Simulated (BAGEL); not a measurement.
**B3LYP/6-31G(d) (density fitting with cc-pvqz-jkfit, spherical functions) run of C3H4O2 (2-oxetanone)**

What is the energy change on altering one bond length of C3H4O2 (2-oxetanone) at B3LYP/6-31G* (density fitting with cc-pvqz-jkfit, spherical functions)? 

The calculation is run with BAGEL 1.2.2.

**Experimental background.**

NIST CCCBDB quotes, for the gas: dipole moment 4.18 D.

How close the calculation comes is told below.

### Step 1. The system as given

C3H4O2 has 9 atoms, charge 0, and is taken as a singlet. SMILES: `O=C1CCO1`. The shape is that of a PBE0-D4/def2-TZVP optimisation.

Bond lengths: O1–C2 1.183 Å, C2–C3 1.518 Å, C3–C4 1.525 Å, C2–O5 1.364 Å, C4–O5 1.455 Å, C3–H6 1.089 Å, C3–H7 1.089 Å, C4–H8 1.090 Å, C4–H9 1.090 Å. Some angles: O1–C2–C3 138.0°, O1–C2–O5 127.8°, C3–C2–O5 94.2°, C2–C3–C4 83.5°, C3–C4–O5 90.4°, C2–O5–C4 91.9°, C2–C3–H6 114.0°, C2–C3–H7 113.9°, C4–C3–H6 116.7°, C4–C3–H7 116.7°.

### Step 2. The energy at B3LYP/6-31G(d) (density fitting with cc-pvqz-jkfit, spherical functions)

Contents of input.json:

```json
{ "bagel": [

{
  "title": "molecule",
  "basis": "6-31gs.json",
  "df_basis": "cc-pvqz-jkfit",
  "angstrom": true,
  "geometry": [
    { "atom": "O", "xyz": [   -0.260390,    0.465310,   -2.282850 ] },
    { "atom": "C", "xyz": [   -0.252220,    0.226590,   -1.124240 ] },
    { "atom": "C", "xyz": [    0.770770,    0.020660,   -0.021540 ] },
    { "atom": "C", "xyz": [   -0.464540,   -0.184870,    0.848780 ] },
    { "atom": "O", "xyz": [   -1.325040,    0.034850,   -0.303280 ] },
    { "atom": "H", "xyz": [    1.413500,   -0.845800,   -0.170900 ] },
    { "atom": "H", "xyz": [    1.376610,    0.900810,    0.189430 ] },
    { "atom": "H", "xyz": [   -0.610920,   -1.186870,    1.251040 ] },
    { "atom": "H", "xyz": [   -0.647770,    0.569320,    1.613550 ] }
  ]
},
{
  "title": "ks",
  "xc_func": "b3lyp"
},
{
  "title": "print",
  "file": "orbitals.molden",
  "orbitals": true
}

]}
```

The basis set 6-31G* is read from a file made from the Basis Set Exchange's data (not shown).

Run with:

```console
$ BAGEL_NUM_THREADS=1 BAGEL input.json > input.out
```

What it wrote:

```text
* using 1 threads per process

  ===============================================================
  ===============================================================

  *** Geometry ***

  { "atom" : "O", "xyz" : [     -0.492066,      0.879308,     -4.313961 ] },
  { "atom" : "C", "xyz" : [     -0.476627,      0.428193,     -2.124506 ] },
  { "atom" : "C", "xyz" : [      1.456544,      0.039042,     -0.040705 ] },
  { "atom" : "C", "xyz" : [     -0.877853,     -0.349354,      1.603962 ] },
  { "atom" : "O", "xyz" : [     -2.503963,      0.065857,     -0.573116 ] },
  { "atom" : "H", "xyz" : [      2.671128,     -1.598330,     -0.322954 ] },
  { "atom" : "H", "xyz" : [      2.601416,      1.702284,      0.357971 ] },
  { "atom" : "H", "xyz" : [     -1.154471,     -2.242859,      2.364123 ] },
  { "atom" : "H", "xyz" : [     -1.224108,      1.075859,      3.049168 ] },

  Number of auxiliary basis functions:      734

  Since a DF basis is specified, we compute 2- and 3-index integrals:
    o Being stored without compression. Storage requirement is 0.036 GB

  Number of basis functions:       78
  Number of electrons      :       38

    * METHOD: MOLECULE                             0.98

  *** Kohn-Sham DFT ***

    * Removing 18331 points whose weight is below 1.00e-10
    * Grid points: 115823

  === Nuclear Repulsion ===
   172.6081966984

       - DIIS with orbital gradients will be used.

  === KS iteration (b3lyp / 6-31gs.json) ===
      0       -227.22971874          0.14812314           0.60
      1       -196.38815736          0.19863812           0.60
      2       -207.97787119          0.18869295           0.60
      3       -263.86921225          0.09920207           0.61
      4       -265.28177638          0.06491655           0.62
      5       -266.79140667          0.02874579           0.60
      6       -266.95592078          0.01981476           0.60
      7       -267.10938746          0.00971517           0.60
      8       -267.13452941          0.00641379           0.60
      9       -267.14701582          0.00185410           0.60
     10       -267.14818142          0.00015947           0.60
     11       -267.14818810          0.00011530           0.60
     12       -267.14819305          0.00002411           0.60
     13       -267.14819331          0.00000651           0.58
     14       -267.14819331          0.00000493           0.58
     15       -267.14819332          0.00000167           0.59
     16       -267.14819332          0.00000038           0.60
     17       -267.14819332          0.00000014           0.60
     18       -267.14819332          0.00000004           0.60
     19       -267.14819332          0.00000002           0.61
     20       -267.14819332          0.00000000           0.60
    * SCF iteration converged.

    * Permanent dipole moment:
           (   -0.714541,     0.272613,    -1.394387) a.u.

    * METHOD: KS                                  13.48

    * METHOD: PRINT                                0.02

  ===============================================================
```

It took 15 s on 1 thread of Arm Neoverse N1, shared host; peak memory 0.44 GiB.

### Step 3. The distorted shape

Contents of input.json:

```json
{ "bagel" : [

{
  "title" : "molecule",
  "basis" : "6-31gs.json",
  "df_basis" : "cc-pvqz-jkfit",
  "angstrom" : true,
  "geometry" : [
    { "atom" : "O", "xyz" : [   -0.143285,    1.266916,   -2.604660 ] },
    { "atom" : "C", "xyz" : [   -0.135115,    1.028196,   -1.446050 ] },
    { "atom" : "C", "xyz" : [    0.887875,    0.822266,   -0.343350 ] },
    { "atom" : "C", "xyz" : [   -0.347435,    0.616736,    0.526970 ] },
    { "atom" : "O", "xyz" : [   -1.207935,    0.836456,   -0.625090 ] },
    { "atom" : "H", "xyz" : [    1.530605,   -0.044194,   -0.492710 ] },
    { "atom" : "H", "xyz" : [    1.493715,    1.702416,   -0.132380 ] },
    { "atom" : "H", "xyz" : [   -0.610920,   -1.186870,    1.251040 ] },
    { "atom" : "H", "xyz" : [   -0.530665,    1.370926,    1.291740 ] }
  ]
},
{
  "title" : "ks",
  "xc_func" : "b3lyp"
},
{
  "title" : "print",
  "file" : "orbitals.molden",
  "orbitals" : true
}

]}
```

The basis set 6-31G* is read from a file made from the Basis Set Exchange's data (not shown).

Run with:

```console
$ BAGEL_NUM_THREADS=1 BAGEL input.json > input.out
```

What it wrote:

```text
* using 1 threads per process

  ===============================================================
  ===============================================================

  *** Geometry ***

  { "atom" : "O", "xyz" : [     -0.270769,      2.394124,     -4.922094 ] },
  { "atom" : "C", "xyz" : [     -0.255330,      1.943009,     -2.732638 ] },
  { "atom" : "C", "xyz" : [      1.677841,      1.553858,     -0.648837 ] },
  { "atom" : "C", "xyz" : [     -0.656557,      1.165462,      0.995829 ] },
  { "atom" : "O", "xyz" : [     -2.282666,      1.580673,     -1.181249 ] },
  { "atom" : "H", "xyz" : [      2.892424,     -0.083515,     -0.931087 ] },
  { "atom" : "H", "xyz" : [      2.822712,      3.217100,     -0.250162 ] },
  { "atom" : "H", "xyz" : [     -1.154471,     -2.242859,      2.364123 ] },
  { "atom" : "H", "xyz" : [     -1.002812,      2.590675,      2.441035 ] },

  Number of auxiliary basis functions:      734

  Since a DF basis is specified, we compute 2- and 3-index integrals:
    o Being stored without compression. Storage requirement is 0.036 GB

  Number of basis functions:       78
  Number of electrons      :       38

    * METHOD: MOLECULE                             1.00

  *** Kohn-Sham DFT ***

    * Removing 17469 points whose weight is below 1.00e-10
    * Grid points: 116685

  === Nuclear Repulsion ===
   169.8911638472

       - DIIS with orbital gradients will be used.

  === KS iteration (b3lyp / 6-31gs.json) ===
      0       -227.63541081          0.14722656           0.64
      1       -197.66910690          0.19709218           0.62
      2       -209.00153913          0.18742710           0.63
      3       -263.39013200          0.09785269           0.62
      4       -264.59924093          0.07456667           0.64
      5       -266.74795659          0.02481076           0.64
      6       -266.81810383          0.02090262           0.65
      7       -266.98449088          0.00973039           0.65
      8       -267.01021421          0.00620794           0.64
      9       -267.02342332          0.00228853           0.64
     10       -267.02568469          0.00034403           0.63
     11       -267.02569369          0.00033667           0.66
     12       -267.02572794          0.00007646           0.65
     13       -267.02573063          0.00002566           0.66
     14       -267.02573089          0.00001088           0.64
     15       -267.02573092          0.00000471           0.65
     16       -267.02573093          0.00000355           0.61
     17       -267.02573093          0.00000034           0.62
     18       -267.02573093          0.00000023           0.64
     19       -267.02573093          0.00000028           0.64
     20       -267.02573093          0.00000002           0.62
     21       -267.02573093          0.00000001           0.63
     22       -267.02573093          0.00000000           0.66
    * SCF iteration converged.

    * Permanent dipole moment:
           (   -0.799001,    -0.146702,    -1.053382) a.u.

    * METHOD: KS                                  15.64

    * METHOD: PRINT                                0.03

  ===============================================================
```

Run time: 17 s. Hardware: 1 thread of Arm Neoverse N1, shared host; peak memory 0.44 GiB.

### Step 4. Results

At B3LYP/6-31G* (density fitting with cc-pvqz-jkfit, spherical functions):

```
                                                         quantity          value
                                        first shape: total energy  -267.14819 Eh
                                       first shape: dipole moment         4.04 D
                                         first shape: HOMO energy       -7.59 eV
                                         first shape: LUMO energy        0.30 eV
                                       first shape: HOMO–LUMO gap        7.89 eV
                                    distorted shape: total energy  -267.02573 Eh
                                   distorted shape: dipole moment         3.38 D
                                     distorted shape: HOMO energy       -7.66 eV
                                     distorted shape: LUMO energy       -2.20 eV
                                   distorted shape: HOMO–LUMO gap        5.46 eV
energy change with the C4–H8 bond stretched from 1.090 to 1.961 Å       3.332 eV
```

What this shows: With the C4–H8 bond stretched from 1.090 to 1.961 Å the energy rises by 3.33 eV (77 kcal/mol). The first shape isn't relaxed at this level, so the change isn't measured from a minimum. A restricted reference can't describe the breaking bond well at this length. The measured dipole moment is 4.18 D (NIST CCCBDB); the computed value is 0.14 D (3 %) too low.
